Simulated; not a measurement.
# AlPH3 (doublet): PBE, r2SCAN, PBE0, B3LYP, wB97M-V, B2PLYP, RPA-PBE over vertical spin and charge gaps, cc-pVTZ, part 2 of 3

Gaussian basis; cc-pVTZ, all electrons in the functionals, frozen cores in the correlation of double hybrids and RPA.

### 12 PBE0, charge 1, singlet

The input, in.yaml:

```yaml
crystal:
  periodic: [false, false, false]
  atoms:
    - {symbol: Al, position_ang: [0.042298, -0.119616, 1.254150]}
    - {symbol: P, position_ang: [-0.090450, 0.068392, -1.079457]}
    - {symbol: H, position_ang: [-0.052697, 1.261982, 2.066825]}
    - {symbol: H, position_ang: [1.035122, 0.939745, -1.114035]}
    - {symbol: H, position_ang: [0.664801, -1.101382, -1.353659]}
basis:
  gaussian: {orbitals: cc-pVTZ}
total_charge: 1
magnetization: {spin_polarized: true, initial_magnetization: 0}
hamiltonian: {xc: {name: PBE0}}
output: {orbitals: {seedname: orbitals}}
```

On the command line:

```sh
$ dft run in.yaml --threads 1 --pin off --events-out ev --progress --plain --max-ram 4096MiB --backend cpu
```

Output, shortened:

```text
Functional definition: PBE0
  name "PBE0"
  cite "Adamo & Barone, J. Chem. Phys. 110, 6158 (1999) doi:10.1063/1.478522"
  cite "Perdew, Burke & Ernzerhof, Phys. Rev. Lett. 77, 3865 (1996) doi:10.1103/PhysRevLett.77.3865"
  parent pbe
[...]
749 factors; their error is unknown
[...]
mean field -15919.64470978 eV, -585.0361523617 hartree, gradient 1.5e-5 eV, S^2 0.000000; 1 other end points of the search recorded, 0 dependent functions left out
reference -15919.64473929 eV, -585.0361534463 hartree; 15, 15 occupied and 95, 95 virtual orbitals, 749 factors
Total energy: -15919.64473929 eV, -585.0361534463 hartree
```

Wall time 2.8 s (1 thread of AMD EPYC 7R13, shared host).

From the report: ⟨S²⟩ of the determinant 0.000 (pure singlet: 0.00).

From charge 0, doublet: +175.2 kcal/mol.

### 13 PBE0, charge 1, triplet

Edit in.yaml of step 12 so:

```diff
@@ -11,3 +11,3 @@
 total_charge: 1
-magnetization: {spin_polarized: true, initial_magnetization: 0}
+magnetization: {spin_polarized: true, initial_magnetization: 2}
 hamiltonian: {xc: {name: PBE0}}
```

On the command line:

```sh
$ dft run in.yaml --threads 2 --pin off --events-out ev --progress --plain --max-ram 24576MiB --backend cuda --devices 0, --max-vram 18GiB
```

Output, shortened:

```text
Functional definition: PBE0
  name "PBE0"
  cite "Adamo & Barone, J. Chem. Phys. 110, 6158 (1999) doi:10.1063/1.478522"
  cite "Perdew, Burke & Ernzerhof, Phys. Rev. Lett. 77, 3865 (1996) doi:10.1103/PhysRevLett.77.3865"
  parent pbe
[...]
749 factors; their error is unknown
[...]
mean field -15917.89462244 eV, -584.9718378381 hartree, gradient 5.8e-5 eV, S^2 2.012397; 0 other end points of the search recorded, 0 dependent functions left out
reference -15917.89465238 eV, -584.9718389386 hartree; 16, 14 occupied and 94, 96 virtual orbitals, 749 factors
Total energy: -15917.89465238 eV, -584.9718389386 hartree
```

It took 9.5 s on 1 × H100 (card shared with other runs) with 2 threads of AMD EPYC 7R13, shared host; peak host memory 0.77 GiB.

From the report: ⟨S²⟩ of the determinant 2.012 (pure triplet: 2.00).

From charge 0, doublet: +215.5 kcal/mol.

### 14 B3LYP, charge 0, doublet

Edit in.yaml of step 13 so:

```diff
@@ -10,5 +10,3 @@
   gaussian: {orbitals: cc-pVTZ}
-total_charge: 1
-magnetization: {spin_polarized: true, initial_magnetization: 2}
-hamiltonian: {xc: {name: PBE0}}
-output: {orbitals: {seedname: orbitals}}
+magnetization: {spin_polarized: true, initial_magnetization: 1}
+hamiltonian: {xc: {name: B3LYP}}
```

The command is unchanged.

Output, shortened:

```text
Functional definition: B3LYP
  name "B3LYP"
  cite "Stephens, Devlin, Chabalowski & Frisch, J. Phys. Chem. 98, 11623 (1994) doi:10.1021/j100096a001"
  cite "Becke, Phys. Rev. A 38, 3098 (1988) doi:10.1103/PhysRevA.38.3098"
  cite "Lee, Yang & Parr, Phys. Rev. B 37, 785 (1988) doi:10.1103/PhysRevB.37.785"
  cite "Vosko, Wilk & Nusair, Can. J. Phys. 58, 1200 (1980) doi:10.1139/p80-159"
[...]
733 factors; their error is unknown
[...]
mean field -15935.14064855 eV, -585.6056176079 hartree, gradient 2.7e-5 eV, S^2 0.752605; 0 other end points of the search recorded, 0 dependent functions left out
reference -15935.14088688 eV, -585.6056263665 hartree; 16, 15 occupied and 94, 95 virtual orbitals, 733 factors
Total energy: -15935.14088688 eV, -585.6056263665 hartree
```

It took 7.5 s on 1 × H100 (card shared with other runs) with 2 threads of AMD EPYC 7R13, shared host; peak host memory 0.77 GiB.

From the report: ⟨S²⟩ of the determinant 0.753 (pure doublet: 0.75).

### 15 B3LYP, charge 0, quartet

Edit in.yaml of step 14 so:

```diff
@@ -10,3 +10,3 @@
   gaussian: {orbitals: cc-pVTZ}
-magnetization: {spin_polarized: true, initial_magnetization: 1}
+magnetization: {spin_polarized: true, initial_magnetization: 3}
 hamiltonian: {xc: {name: B3LYP}}
```

Same command.

Output, shortened:

```text
Functional definition: B3LYP
  name "B3LYP"
  cite "Stephens, Devlin, Chabalowski & Frisch, J. Phys. Chem. 98, 11623 (1994) doi:10.1021/j100096a001"
  cite "Becke, Phys. Rev. A 38, 3098 (1988) doi:10.1103/PhysRevA.38.3098"
  cite "Lee, Yang & Parr, Phys. Rev. B 37, 785 (1988) doi:10.1103/PhysRevB.37.785"
  cite "Vosko, Wilk & Nusair, Can. J. Phys. 58, 1200 (1980) doi:10.1139/p80-159"
[...]
733 factors; their error is unknown
[...]
mean field -15931.33882655 eV, -585.4659032265 hartree, gradient 3.0e-5 eV, S^2 3.757105; 0 other end points of the search recorded, 0 dependent functions left out
reference -15931.33906305 eV, -585.4659119176 hartree; 17, 14 occupied and 93, 96 virtual orbitals, 733 factors
Total energy: -15931.33906305 eV, -585.4659119176 hartree
```

It took 8.5 s on 1 × H100 (card shared with other runs) with 2 threads of AMD EPYC 7R13, shared host; peak host memory 0.77 GiB.

From the report: ⟨S²⟩ of the determinant 3.757 (pure quartet: 3.75).

From charge 0, doublet: +87.7 kcal/mol.

### 16 B3LYP, charge 1, singlet

Edit in.yaml of step 15 so:

```diff
@@ -10,3 +10,4 @@
   gaussian: {orbitals: cc-pVTZ}
-magnetization: {spin_polarized: true, initial_magnetization: 3}
+total_charge: 1
+magnetization: {spin_polarized: true, initial_magnetization: 0}
 hamiltonian: {xc: {name: B3LYP}}
```

On the command line:

```sh
$ dft run in.yaml --threads 1 --pin off --events-out ev --progress --plain --max-ram 4096MiB --backend cpu
```

Output, shortened:

```text
Functional definition: B3LYP
  name "B3LYP"
  cite "Stephens, Devlin, Chabalowski & Frisch, J. Phys. Chem. 98, 11623 (1994) doi:10.1021/j100096a001"
  cite "Becke, Phys. Rev. A 38, 3098 (1988) doi:10.1103/PhysRevA.38.3098"
  cite "Lee, Yang & Parr, Phys. Rev. B 37, 785 (1988) doi:10.1103/PhysRevB.37.785"
  cite "Vosko, Wilk & Nusair, Can. J. Phys. 58, 1200 (1980) doi:10.1139/p80-159"
[...]
733 factors; their error is unknown
[...]
mean field -15927.60117825 eV, -585.3285471847 hartree, gradient 2.4e-5 eV, S^2 0.000000; 1 other end points of the search recorded, 0 dependent functions left out
reference -15927.60140977 eV, -585.3285556930 hartree; 15, 15 occupied and 95, 95 virtual orbitals, 733 factors
Total energy: -15927.60140977 eV, -585.3285556930 hartree
```

Wall time 2.9 s (1 thread of AMD EPYC 7R13, shared host).

From the report: ⟨S²⟩ of the determinant 0.000 (pure singlet: 0.00).

From charge 0, doublet: +173.9 kcal/mol.

### 17 B3LYP, charge 1, triplet

Edit in.yaml of step 16 so:

```diff
@@ -11,3 +11,3 @@
 total_charge: 1
-magnetization: {spin_polarized: true, initial_magnetization: 0}
+magnetization: {spin_polarized: true, initial_magnetization: 2}
 hamiltonian: {xc: {name: B3LYP}}
```

On the command line:

```sh
$ dft run in.yaml --threads 2 --pin off --events-out ev --progress --plain --max-ram 24576MiB --backend cuda --devices 0, --max-vram 18GiB
```

Output, shortened:

```text
Functional definition: B3LYP
  name "B3LYP"
  cite "Stephens, Devlin, Chabalowski & Frisch, J. Phys. Chem. 98, 11623 (1994) doi:10.1021/j100096a001"
  cite "Becke, Phys. Rev. A 38, 3098 (1988) doi:10.1103/PhysRevA.38.3098"
  cite "Lee, Yang & Parr, Phys. Rev. B 37, 785 (1988) doi:10.1103/PhysRevB.37.785"
  cite "Vosko, Wilk & Nusair, Can. J. Phys. 58, 1200 (1980) doi:10.1139/p80-159"
[...]
733 factors; their error is unknown
[...]
mean field -15925.77591912 eV, -585.2614701492 hartree, gradient 4.8e-5 eV, S^2 2.010301; 0 other end points of the search recorded, 0 dependent functions left out
reference -15925.77614368 eV, -585.2614784013 hartree; 16, 14 occupied and 94, 96 virtual orbitals, 733 factors
Total energy: -15925.77614368 eV, -585.2614784013 hartree
```

It took 11 s on 1 × H100 (card shared with other runs) with 2 threads of AMD EPYC 7R13, shared host; peak host memory 0.77 GiB.

From the report: ⟨S²⟩ of the determinant 2.010 (pure triplet: 2.00).

From charge 0, doublet: +216.0 kcal/mol.

### 18 wB97M-V, charge 0, doublet

Edit in.yaml of step 17 so:

```diff
@@ -10,4 +10,4 @@
   gaussian: {orbitals: cc-pVTZ}
-total_charge: 1
-magnetization: {spin_polarized: true, initial_magnetization: 2}
-hamiltonian: {xc: {name: B3LYP}}
+magnetization: {spin_polarized: true, initial_magnetization: 1}
+hamiltonian: {xc: {name: wB97M-V}}
+output: {orbitals: {seedname: orbitals}}
```

The command is unchanged.

Output, shortened:

```text
Functional definition: wB97M-V
  name "wB97M-V"
  cite "Mardirossian & Head-Gordon, J. Chem. Phys. 144, 214110 (2016) doi:10.1063/1.4952647"
  cite "Becke, J. Chem. Phys. 107, 8554 (1997) doi:10.1063/1.475007"
  cite "Vydrov & Van Voorhis, J. Chem. Phys. 133, 244103 (2010) doi:10.1063/1.3521275"
  # Of w^i u^j: cxij and so on, Table III.
[...]
  gx(w, u) = 1 - cx + cx01*u + cx10*w
[...]
      + integral(e_c_pw_mod_opposite_spin*gos(b97_w_opposite, b97_u_opposite)) + vv10(b, c)
718 factors; their error is unknown
171 factors; integrals over basis functions are off by at most 1.9e-5 eV
[...]
mean field -15932.48943721 eV, -585.5081873884 hartree, gradient 6.2e-5 eV, S^2 0.751795; 0 other end points of the search recorded, 0 dependent functions left out
reference -15932.48948038 eV, -585.5081889748 hartree; 16, 15 occupied and 94, 95 virtual orbitals, 718 factors
Total energy: -15932.48948038 eV, -585.5081889748 hartree
```

It took 14 s on 1 × H100 (card shared with other runs) with 2 threads of AMD EPYC 7R13, shared host; peak host memory 0.84 GiB.

From the report: ⟨S²⟩ of the determinant 0.752 (pure doublet: 0.75).

### 19 wB97M-V, charge 0, quartet

Edit in.yaml of step 18 so:

```diff
@@ -10,4 +10,4 @@
   gaussian: {orbitals: cc-pVTZ}
-magnetization: {spin_polarized: true, initial_magnetization: 1}
+magnetization: {spin_polarized: true, initial_magnetization: 3}
 hamiltonian: {xc: {name: wB97M-V}}
-output: {orbitals: {seedname: orbitals}}
+output: {forces: true, orbitals: {seedname: orbitals}}
```

Launched as before.

Output:

```text
Functional definition: wB97M-V
  name "wB97M-V"
  cite "Mardirossian & Head-Gordon, J. Chem. Phys. 144, 214110 (2016) doi:10.1063/1.4952647"
  cite "Becke, J. Chem. Phys. 107, 8554 (1997) doi:10.1063/1.475007"
  cite "Vydrov & Van Voorhis, J. Chem. Phys. 133, 244103 (2010) doi:10.1063/1.3521275"
  # Of w^i u^j: cxij and so on, Table III.
  parameter omega = 0.3/bohr
  parameter cx = 0.15
  parameter cx01 = 1.007
  parameter cx10 = 0.259
  parameter css00 = 0.443
  parameter css04 = -1.437
  parameter css10 = -4.535
  parameter css20 = -3.390
  parameter css43 = 4.278
  parameter cos00 = 1.000
  parameter cos10 = 1.358
  parameter cos20 = 2.924
  parameter cos21 = -8.812
  parameter cos60 = -1.390
  parameter cos61 = 9.142
  parameter b = 6.0
  parameter c = 0.01
  gx(w, u) = 1 - cx + cx01*u + cx10*w
  gss(w, u) = css00 + css04*u^4 + css10*w + css20*w^2 + css43*w^4*u^3
  gos(w, u) = cos00 + cos10*w + (cos20 + cos21*u)*w^2 + (cos60 + cos61*u)*w^6
  exchange = spin_sum(e_x_unif_sr(omega)*gx(b97_w, b97_u_x)) + cx*exact_x_sr(omega) + exact_x_lr(omega)
  correlation = spin_sum(e_c_pw_mod_same_spin*gss(b97_w, b97_u_same))
      + integral(e_c_pw_mod_opposite_spin*gos(b97_w_opposite, b97_u_opposite)) + vv10(b, c)
718 factors; their error is unknown
171 factors; integrals over basis functions are off by at most 1.9e-5 eV
mean field evaluation 1: about -15927.8001 eV, gradient 6.6e0 eV
mean field evaluation 2: about -15928.2769 eV, gradient 2.6e0 eV
mean field evaluation 4: about -15928.3875 eV, gradient 4.3e-1 eV
mean field evaluation 8: about -15928.4495 eV, gradient 1.6e-1 eV
mean field evaluation 16: about -15928.4501 eV, gradient 1.2e-3 eV
mean field -15928.45010300 eV, -585.3597445938 hartree, gradient 4.7e-5 eV, S^2 3.755790; 2 other end points of the search recorded, 0 dependent functions left out
the calculation of the forces begins
reference -15928.45014404 eV, -585.3597461021 hartree; 17, 14 occupied and 93, 96 virtual orbitals, 718 factors
Total energy: -15928.45014404 eV, -585.3597461021 hartree
Atom 0 at     0.042298    -0.119616     1.254150 Å, force    -0.263755    -0.964065     2.172174 eV/Å
Atom 1 at    -0.090450     0.068392    -1.079457 Å, force     0.436389     0.535947    -0.868303 eV/Å
Atom 2 at    -0.052697     1.261982     2.066825 Å, force    -0.034631     0.314755    -0.369074 eV/Å
Atom 3 at     1.035122     0.939745    -1.114035 Å, force    -0.099212    -0.006312    -0.752832 eV/Å
Atom 4 at     0.664801    -1.101382    -1.353659 Å, force    -0.038792     0.119675    -0.181964 eV/Å
Dipole moment:     0.077006     0.031599    -0.725068 e Å
```

Wall time 18 s (1 × H100 (card shared with other runs) with 2 threads of AMD EPYC 7R13, shared host); peak host memory 0.84 GiB.

From the report: ⟨S²⟩ of the determinant 3.756 (pure quartet: 3.75).

From charge 0, doublet: +93.1 kcal/mol.

### 20 wB97M-V, charge 1, singlet

Edit in.yaml of step 19 so:

```diff
@@ -10,4 +10,5 @@
   gaussian: {orbitals: cc-pVTZ}
-magnetization: {spin_polarized: true, initial_magnetization: 3}
+total_charge: 1
+magnetization: {spin_polarized: true, initial_magnetization: 0}
 hamiltonian: {xc: {name: wB97M-V}}
-output: {forces: true, orbitals: {seedname: orbitals}}
+output: {orbitals: {seedname: orbitals}}
```

On the command line:

```sh
$ dft run in.yaml --threads 1 --pin off --events-out ev --progress --plain --max-ram 4096MiB --backend cpu
```

Output, shortened:

```text
Functional definition: wB97M-V
  name "wB97M-V"
  cite "Mardirossian & Head-Gordon, J. Chem. Phys. 144, 214110 (2016) doi:10.1063/1.4952647"
  cite "Becke, J. Chem. Phys. 107, 8554 (1997) doi:10.1063/1.475007"
  cite "Vydrov & Van Voorhis, J. Chem. Phys. 133, 244103 (2010) doi:10.1063/1.3521275"
  # Of w^i u^j: cxij and so on, Table III.
[...]
  gx(w, u) = 1 - cx + cx01*u + cx10*w
[...]
      + integral(e_c_pw_mod_opposite_spin*gos(b97_w_opposite, b97_u_opposite)) + vv10(b, c)
718 factors; their error is unknown
171 factors; integrals over basis functions are off by at most 1.9e-5 eV
[...]
mean field -15925.09498297 eV, -585.2364462070 hartree, gradient 1.7e-5 eV, S^2 0.000000; 1 other end points of the search recorded, 0 dependent functions left out
reference -15925.09503048 eV, -585.2364479532 hartree; 15, 15 occupied and 95, 95 virtual orbitals, 718 factors
Total energy: -15925.09503048 eV, -585.2364479532 hartree
```

Wall time 11 s (1 thread of AMD EPYC 7R13, shared host); peak memory 0.32 GiB.

From the report: ⟨S²⟩ of the determinant 0.000 (pure singlet: 0.00).

From charge 0, doublet: +170.5 kcal/mol.

### 21 wB97M-V, charge 1, triplet

Edit in.yaml of step 20 so:

```diff
@@ -11,3 +11,3 @@
 total_charge: 1
-magnetization: {spin_polarized: true, initial_magnetization: 0}
+magnetization: {spin_polarized: true, initial_magnetization: 2}
 hamiltonian: {xc: {name: wB97M-V}}
```

On the command line:

```sh
$ dft run in.yaml --threads 2 --pin off --events-out ev --progress --plain --max-ram 24576MiB --backend cuda --devices 0, --max-vram 18GiB
```

Output, shortened:

```text
Functional definition: wB97M-V
  name "wB97M-V"
  cite "Mardirossian & Head-Gordon, J. Chem. Phys. 144, 214110 (2016) doi:10.1063/1.4952647"
  cite "Becke, J. Chem. Phys. 107, 8554 (1997) doi:10.1063/1.475007"
  cite "Vydrov & Van Voorhis, J. Chem. Phys. 133, 244103 (2010) doi:10.1063/1.3521275"
  # Of w^i u^j: cxij and so on, Table III.
[...]
  gx(w, u) = 1 - cx + cx01*u + cx10*w
[...]
      + integral(e_c_pw_mod_opposite_spin*gos(b97_w_opposite, b97_u_opposite)) + vv10(b, c)
718 factors; their error is unknown
171 factors; integrals over basis functions are off by at most 1.9e-5 eV
[...]
mean field -15923.09511041 eV, -585.1629522460 hartree, gradient 8.9e-5 eV, S^2 2.008531; 2 other end points of the search recorded, 0 dependent functions left out
reference -15923.09515477 eV, -585.1629538762 hartree; 16, 14 occupied and 94, 96 virtual orbitals, 718 factors
Total energy: -15923.09515477 eV, -585.1629538762 hartree
```

It took 10 s on 1 × H100 (card shared with other runs) with 2 threads of AMD EPYC 7R13, shared host; peak host memory 0.85 GiB.

From the report: ⟨S²⟩ of the determinant 2.009 (pure triplet: 2.00).

From charge 0, doublet: +216.6 kcal/mol.

(Part 2 of 3 ends here.)
